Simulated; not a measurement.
**CHAl (triplet): one geometry, many settings at distance Al1–C2 = 6.373 Å**

What do other methods and options give for CHAl (triplet) at this geometry, and how long do they take?

The runs use an electronic-structure code, Gaussian basis; the settings change from run to run.

18 further runs of the same task are left out: 14 that didn't finish, 4 set aside as unsound or not needed.

## 1. The geometry

The geometry derives from a PBE0/def2-TZVP stationary point (not a proven minimum). One bond is set to the value named and the two fragments are kept rigid.

3 atoms, charge 0, spin multiplicity 3.

Atoms are counted from 1 here; the program's logs count them from 0.

Bond lengths: Al1–H3 1.601 Å.

Geometry (Å):

```xyz
3
CHAl
Al    0.0000    0.0000    1.5907
C     0.0000    0.0000   -4.7823
H     0.0000    0.0000    3.1916
```

## 2. CCSDT(Q)/B on UHF/STO-3G

in.yaml reads:

```yaml
crystal:
  periodic: [false, false, false]
  atoms:
    - {symbol: Al, position_ang: [0.000000, 0.000000, 1.590700]}
    - {symbol: C, position_ang: [0.000000, 0.000000, -4.782300]}
    - {symbol: H, position_ang: [0.000000, 0.000000, 3.191600]}
basis:
  gaussian: {orbitals: STO-3G, fitting: {mean_field: def2-universal-jkfit}}
magnetization: {spin_polarized: true, initial_magnetization: 2}
correlation: {method: ccsdt_q_b, electrons: all}
```

Command:

```bash
$ dft run in.yaml --threads 1 --pin off --events-out ev --progress --plain --max-ram 2393MiB
```

The log of the run:

```text
Functional definition: HF
  name "HF"
  cite "Fock, Z. Phys. 61, 126 (1930) doi:10.1007/BF01340294"
  parent pbe
  exchange = exact_x
  correlation = 0
221 factors; integrals over basis functions are off by at most 7.0e-3 eV
mean field evaluation 1: about -7528.7572 eV, gradient 6.7e0 eV
mean field evaluation 2: about -7529.2934 eV, gradient 9.8e-1 eV
mean field evaluation 4: about -7529.3052 eV, gradient 1.1e-3 eV
mean field evaluation 8: about -7529.3060 eV, gradient 4.5e-3 eV
mean field evaluation 16: about -7529.2948 eV, gradient 9.8e-1 eV
mean field evaluation 32: about -7529.3066 eV, gradient 3.7e-3 eV
mean field evaluation 64: about -7529.3039 eV, gradient 2.2e-1 eV
mean field -7529.30673159 eV, -276.6969188385 hartree, gradient 7.1e-11 eV, S^2 2.000000; 12 other end points of the search recorded, 0 dependent functions left out
determinant -7529.30673159 eV, -276.6969188385 hartree, with singles and doubles -7531.18643104 eV, -276.7659965192 hartree
determinant -7529.30519754 eV, -276.6968624633 hartree, with singles and doubles -7531.18548141 eV, -276.7659616208 hartree
determinant -7529.30673159 eV, -276.6969188385 hartree, with singles and doubles -7531.18638708 eV, -276.7659949036 hartree
determinant -7529.30519754 eV, -276.6968624633 hartree, with singles and doubles -7531.18543771 eV, -276.7659600152 hartree
reference -7529.30673159 eV, -276.6969188385 hartree; 11, 9 occupied and 4, 6 virtual orbitals, 221 factors
second order -1.15006150 eV of doubles, -0.00000000 eV of singles
cycle   1  -1.54332554 eV  change   -3.9e-1 eV  update   6.9e-2
cycle   2  -1.88801337 eV  change   -3.4e-1 eV  update   3.3e-2
cycle   3  -1.88495455 eV  change    3.1e-3 eV  update   3.1e-3
cycle   4  -1.88711579 eV  change   -2.2e-3 eV  update   1.1e-3
cycle   5  -1.88771116 eV  change   -6.0e-4 eV  update   3.1e-4
cycle   6  -1.88749502 eV  change    2.2e-4 eV  update   6.5e-5
cycle   7  -1.88753490 eV  change   -4.0e-5 eV  update   2.4e-5
cycle   8  -1.88753381 eV  change    1.1e-6 eV  update   9.4e-6
cycle   9  -1.88752217 eV  change    1.2e-5 eV  update   6.3e-6
cycle  10  -1.88752662 eV  change   -4.5e-6 eV  update   4.4e-6
cycle  11  -1.88752659 eV  change    3.1e-8 eV  update   2.2e-6
perturbative correction -0.00099579 eV, -0.0000365945 hartree
Total energy: -7531.19525397 eV, -276.7663207559 hartree
```

Wall time 6 s (1 thread of Arm Neoverse V2, shared host); peak memory 0.35 GiB.

From the report: ⟨S²⟩ of the determinant 2.000 (pure triplet: 2.00); correlation -1.8885 eV; T1 0.005; largest double amplitude 0.15.

## 3. NEVPT4(SD)(2,7)/6-31G

in.yaml reads:

```yaml
crystal:
  periodic: [false, false, false]
  atoms:
    - {symbol: Al, position_ang: [0.000000, 0.000000, 1.590700]}
    - {symbol: C, position_ang: [0.000000, 0.000000, -4.782300]}
    - {symbol: H, position_ang: [0.000000, 0.000000, 3.191600]}
basis:
  gaussian: {orbitals: 6-31G}
magnetization: {spin_polarized: false, initial_magnetization: 2}
correlation: {method: fic_nevpt4_sd, electrons: outside_noble_gas, active_space: {window: {electrons: 2, orbitals: 7}, states: [{multiplicity: 3, weights: [1, 0.5, 0.5]}]}}
accuracy: high
scf: {lower_state_search: light}
```

The command is unchanged.

The log of the run:

```text
Functional definition: HF
  name "HF"
  cite "Fock, Z. Phys. 61, 126 (1930) doi:10.1007/BF01340294"
  parent pbe
  exchange = exact_x
  correlation = 0
489 factors; integrals over basis functions are off by at most 1.1e-8 eV
mean field evaluation 1: about -7621.2976 eV, gradient 8.2e0 eV
mean field evaluation 2: about -7621.2981 eV, gradient 8.2e0 eV
mean field evaluation 4: about -7621.9552 eV, gradient 8.1e-1 eV
mean field evaluation 8: about -7621.9611 eV, gradient 1.8e-4 eV
mean field evaluation 16: about -7621.9619 eV, gradient 8.5e-3 eV
mean field evaluation 32: about -7621.9611 eV, gradient 3.2e-1 eV
mean field evaluation 64: about -7621.9611 eV, gradient 3.0e-8 eV
mean field -7621.97018608 eV, -280.1022379816 hartree, gradient 4.9e-9 eV, S^2 2.000000; 7 other end points of the search recorded, 0 dependent functions left out
reference -7621.97018608 eV, -280.1022379816 hartree; 11, 9 occupied and 13, 15 virtual orbitals, 489 factors
state -7622.06619161 eV, -280.1057661197 hartree
state -7622.05707080 eV, -280.1054309360 hartree
state -7622.05707080 eV, -280.1054309360 hartree
state -7622.06619161 eV, -280.1057661197 hartree; corrected -7624.03250972 eV, -280.1780269773 hartree
state -7622.05707080 eV, -280.1054309360 hartree; corrected -7624.02479042 eV, -280.1777432984 hartree
state -7622.05707080 eV, -280.1054309360 hartree; corrected -7624.02479042 eV, -280.1777432984 hartree
WARN: 1 active orbitals are nearly empty or full. The corrections depend on them more than the energy does, and are more stable in an active space without them
Total energy: -7624.02865007 eV, -280.1778851379 hartree
```

Run time: 1.5 s. Hardware: 1 thread of Arm Neoverse V2, shared host.

From the report: 12 determinants; active occupations (of the averaged states) 0.75, 0.75, 0.50, 0.00, 0.00, 0.00, 0.00. The report marks this result as in doubt.

## 4. CISD/6-31G

in.yaml reads:

```yaml
crystal:
  periodic: [false, false, false]
  atoms:
    - {symbol: Al, position_ang: [0.000000, 0.000000, 1.590700]}
    - {symbol: C, position_ang: [0.000000, 0.000000, -4.782300]}
    - {symbol: H, position_ang: [0.000000, 0.000000, 3.191600]}
basis:
  gaussian: {orbitals: 6-31G, point_charges: [{charge: -1.00, position_ang: [4.939, -0.430, 0.197]}]}
magnetization: {spin_polarized: false, initial_magnetization: 2}
correlation: {active_space: {ras: {orbitals: [9, 2, 13], electrons: 20, max_holes: 2, max_particles: 2}, fixed_orbitals: true}}
```

Same command.

The log of the run:

```text
Functional definition: HF
  name "HF"
  cite "Fock, Z. Phys. 61, 126 (1930) doi:10.1007/BF01340294"
  parent pbe
  exchange = exact_x
  correlation = 0
297 factors; integrals over basis functions are off by at most 1.5e-4 eV
mean field evaluation 1: about -7621.4206 eV, gradient 8.3e0 eV
mean field evaluation 2: about -7621.4244 eV, gradient 8.3e0 eV
mean field evaluation 4: about -7622.0744 eV, gradient 8.3e-1 eV
mean field evaluation 8: about -7622.0955 eV, gradient 8.4e-2 eV
mean field evaluation 16: about -7622.0963 eV, gradient 4.6e-5 eV
mean field evaluation 32: about -7622.0956 eV, gradient 4.5e-2 eV
mean field evaluation 64: about -7622.0782 eV, gradient 6.3e-2 eV
mean field evaluation 96: about -7622.0740 eV, gradient 1.1e-3 eV
mean field evaluation 128: about -7622.0938 eV, gradient 7.1e-3 eV
mean field -7622.09628208 eV, -280.1068719241 hartree, gradient 4.1e-8 eV, S^2 2.000000; 10 other end points of the search recorded, 0 dependent functions left out
reference -7622.09628208 eV, -280.1068719241 hartree; 11, 9 occupied and 13, 15 virtual orbitals, 297 factors
state -7624.33925465 eV, -280.1892996456 hartree
Total energy: -7624.33925465 eV, -280.1892996456 hartree
```

It took 3.1 s on 1 thread of Arm Neoverse V2, shared host.

From the report: 118,512 determinants.

## 5. CCSD(T)/STO-3G

in.yaml reads:

```yaml
crystal:
  periodic: [false, false, false]
  atoms:
    - {symbol: Al, position_ang: [0.000000, 0.000000, 1.590700]}
    - {symbol: C, position_ang: [0.000000, 0.000000, -4.782300]}
    - {symbol: H, position_ang: [0.000000, 0.000000, 3.191600]}
basis:
  gaussian: {orbitals: STO-3G}
magnetization: {spin_polarized: false, initial_magnetization: 2}
hamiltonian: {xc: {name: PBE}}
correlation: {method: ccsd_t, electrons: valence, diis_vectors: 12}
```

Launched as before.

The log of the run:

```text
Functional definition: PBE
  name "PBE"
  cite "Perdew, Burke & Ernzerhof, Phys. Rev. Lett. 77, 3865 (1996) doi:10.1103/PhysRevLett.77.3865"
  parent pbe
  parameter kappa = 0.804
  parameter beta = 0.06672455060314922
  exchange = pbe_x(kappa = kappa, mu = beta*pi^2/3)
  correlation = pbe_c(beta = beta)
160 factors; integrals over basis functions are off by at most 1.3e-5 eV
mean field evaluation 1: about -7496.7031 eV, gradient 2.6e1 eV
mean field evaluation 2: about -7496.6962 eV, gradient 2.6e1 eV
mean field evaluation 4: about -7437.4901 eV, gradient 3.0e1 eV
mean field evaluation 8: about -7534.7729 eV, gradient 1.4e1 eV
mean field evaluation 16: about -7540.9535 eV, gradient 2.1e-1 eV
mean field evaluation 32: about -7540.9542 eV, gradient 1.3e-3 eV
mean field evaluation 64: about -7540.9346 eV, gradient 1.1e-7 eV
mean field evaluation 96: about -7540.9546 eV, gradient 1.1e-9 eV
mean field evaluation 128: about -7540.9346 eV, gradient 1.7e-5 eV
mean field evaluation 160: about -7470.4847 eV, gradient 8.7e0 eV
mean field -7540.95455541 eV, -277.1249684687 hartree, gradient 2.7e-10 eV, S^2 2.000000; 8 other end points of the search recorded, 0 dependent functions left out
mean field evaluation 192: about -7529.2943 eV, gradient 1.2e-2 eV
mean field evaluation 224: about -7529.2937 eV, gradient 2.1e-3 eV
6 core orbitals not correlated: weight in the atoms' cores, before any rotation towards them, 0.999 or more for the frozen orbitals, at most 0.000 for the correlated occupied ones
reference -7528.74236910 eV, -276.6761788994 hartree; 5, 3 occupied and 4, 6 virtual orbitals, 160 factors
second order -1.02034193 eV of doubles, -0.37182101 eV of singles
cycle   1  -1.78590413 eV  change   -4.0e-1 eV  update   8.5e-2
cycle   2  -1.95468412 eV  change   -1.7e-1 eV  update   6.3e-2
cycle   3  -2.14980229 eV  change   -2.0e-1 eV  update   2.6e-2
cycle   4  -2.16073801 eV  change   -1.1e-2 eV  update   4.3e-3
cycle   5  -2.16248198 eV  change   -1.7e-3 eV  update   1.7e-3
cycle   6  -2.16333879 eV  change   -8.6e-4 eV  update   5.3e-4
cycle   7  -2.16324526 eV  change    9.4e-5 eV  update   2.6e-4
cycle   8  -2.16309619 eV  change    1.5e-4 eV  update   1.3e-4
cycle   9  -2.16320472 eV  change   -1.1e-4 eV  update   4.0e-5
cycle  10  -2.16316287 eV  change    4.2e-5 eV  update   1.1e-5
cycle  11  -2.16316452 eV  change   -1.7e-6 eV  update   4.1e-6
perturbative correction 0.00021785 eV, 0.0000080057 hartree
Total energy: -7530.90531577 eV, -276.7556657235 hartree
```

It took 5.5 s on 1 thread of Arm Neoverse V2, shared host.

From the report: correlation -2.1629 eV; T1 0.052; largest double amplitude 0.16. The orbitals are Kohn-Sham ones, so correlation energy and T1 don't compare with those on Hartree-Fock orbitals.

## 6. NEVPT4(SD)(6,8)/STO-3G

in.yaml, as its differences from that of step 5:

```diff
@@ -9,3 +9,3 @@
 magnetization: {spin_polarized: false, initial_magnetization: 2}
-hamiltonian: {xc: {name: PBE}}
-correlation: {method: ccsd_t, electrons: valence, diis_vectors: 12}
+correlation: {method: fic_nevpt4_sd, electrons: outside_noble_gas, active_space: {window: {electrons: 6, orbitals: 8}}}
+scf: {lower_state_search: off}
```

Same command.

The log of the run:

```text
Functional definition: HF
  name "HF"
  cite "Fock, Z. Phys. 61, 126 (1930) doi:10.1007/BF01340294"
  parent pbe
  exchange = exact_x
  correlation = 0
these checks for a lower state are left out or cut short: stability, starts, cluster_reference, orbital_swaps, neighbouring_geometries, increment
160 factors; integrals over basis functions are off by at most 1.3e-5 eV
mean field evaluation 1: about -7528.7384 eV, gradient 9.5e0 eV
mean field evaluation 2: about -7528.7419 eV, gradient 9.5e0 eV
mean field evaluation 4: about -7529.2940 eV, gradient 2.0e-1 eV
mean field evaluation 8: about -7529.2935 eV, gradient 1.5e-5 eV
mean field -7529.29353315 eV, -276.6964338048 hartree, gradient 1.5e-6 eV, S^2 2.000000; 0 other end points of the search recorded, 0 dependent functions left out
reference -7529.29353315 eV, -276.6964338048 hartree; 11, 9 occupied and 4, 6 virtual orbitals, 160 factors
state -7530.45712635 eV, -276.7391950662 hartree
state -7530.45712635 eV, -276.7391950662 hartree; corrected -7530.86080582 eV, -276.7540300130 hartree
Total energy: -7530.86080582 eV, -276.7540300130 hartree
Checks for a lower state left out: stability, starts, cluster_reference, orbital_swaps, neighbouring_geometries, increment
```

Run time: 1.6 s. Hardware: 1 thread of Arm Neoverse V2, shared host.

From the report: 776 determinants; active occupations 1.98, 1.92, 1.00, 1.00, 0.04, 0.04, 0.03, 0.00.

(Part 1 of 2 ends here.)
